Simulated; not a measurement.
Zinc-blende CuCl was calculated with r²SCANh (PAW).

Run with plane-wave cutoff 520 eV, 8×8×8 k mesh, Fermi–Dirac smearing 0.01 eV, no spin polarisation, scalar-relativistic PAW data made under PBE.

The direct gap at Γ against volume; x = 100 ln(V/19.348 Å³). One gap is withheld.

| V (Å³/atom) | x | gap (eV) |
|---|---|---|
| 18.583 | -4.03 | ? |
| 18.932 | -2.17 | 1.951 |
| 19.348 | 0.00 | 1.909 |
| 19.903 | 2.83 | 1.859 |
| 20.388 | 5.24 | 1.819 |

Problem. Fit a straight line to the rows shown, give the volume deformation potential and predict the withheld gap.

Solution. Means of the 4 rows: x̄ = 1.475, ȳ = 1.8845 eV. Σ(x − x̄)(y − ȳ) = -0.5597 and Σ(x − x̄)² = 31.473, so the slope is -0.0178 eV per unit of x, and dE_g/d ln V = -1.8 eV. At x = -4.03: 1.8845 + (-0.0178) × (-4.03 − (1.475)) = 1.982 eV. The run gives 1.988 eV, 0.006 eV above the line, as the curve bends the same way over all rows.

Measured, for comparison: band gap 3.39 eV (2 K, zero-point motion not removed; as tabulated in arXiv:1206.3780). Computed (rounded) less measured: band gap -1.49 eV.

The program is a code for electronic structure.
